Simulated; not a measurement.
According to PBE in a plane-wave PAW code, ZrB2 in the hexagonal phase (P6/mmm; Zr on 1a, B on 2d) relaxes to a = 3.171 Å, c = 3.543 Å. Its formation energy from the elements is -1018 meV/atom, with no fitted shifts.

Electronic character: metallic (no gap). Gap from PBE with spin–orbit coupling: none (metallic).

An equation-of-state fit gives a bulk modulus of 238 GPa.

Measured, for comparison: a (Å) 3.170 [room temperature; as given in Yanhui Zhang, Alessandro Lunghi, Stefano Sanvito, Acta Materialia (2020), arXiv:1911.03307] against 3.171; c (Å) 3.532 [room temperature; as given in Yanhui Zhang, Alessandro Lunghi, Stefano Sanvito, Acta Materialia (2020), arXiv:1911.03307] against 3.543; ΔH_f (eV/atom) -1.11 [room temperature; 298 K; as given in Amanda Wang, Ryan Kingsbury, Matthew McDermott et al., Scientific Reports (2021), doi:10.1038/s41598-021-94550-5] against -1.02. The calculation is for a static lattice.

The PBE relaxation kept the symmetry of its start. No spin polarisation was allowed. The references are the lowest solids computed at this level, not always the standard phases. Spin–orbit coupling is left out wherever it is not named.

Potentials: the earlier of the program's two PAW sets.
